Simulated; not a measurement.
In DFT-PBE with PAW potentials, CoSi$_{2}$ in the fluorite or antifluorite type structure (Fm-3m) relaxes to a = 5.360 Å. Co has 8 nearest neighbours from 2.32 Å (cubic). Its formation energy from the elements is -0.47 eV/atom, with no fitted shifts.

Electronic character: metallic (no gap).

The bulk modulus is 178 GPa. The relaxed-ion elastic constants in GPa are C11 = 238, C12 = 150, C44 = 88.6. The elastic constants imply a Debye temperature near 524 K. The phonon dispersion is stable (no imaginary branch). The highest mode at Γ lies at 330 cm⁻¹. Bader charges are Co -0.97, Si +0.48 e.

Measured, for comparison: a (Å) 5.365 [room temperature; as given in Ganesh Hegde, R. Chris Bowen, Applied Physics Letters (2014), arXiv:1405.1317] against 5.360; ΔH_f (eV/atom) -0.36 [room temperature; 298 K; as given in Amanda Wang, Ryan Kingsbury, Matthew McDermott et al., Scientific Reports (2021), doi:10.1038/s41598-021-94550-5] against -0.47. The calculation is for a static lattice.

Symmetry was held in the PBE relaxation. No spin polarisation was allowed. As this level gives no gap, shear constants depend on the k-mesh and smearing (Fermi–Dirac, 0.1 eV here). As this level gives no gap, phonon frequencies hold no LO–TO term and depend on the k-mesh and smearing (Fermi–Dirac, 0.1 eV here). The references are the lowest solids computed at this level, not always the standard phases.

Potentials: the later of the program's two PAW sets.
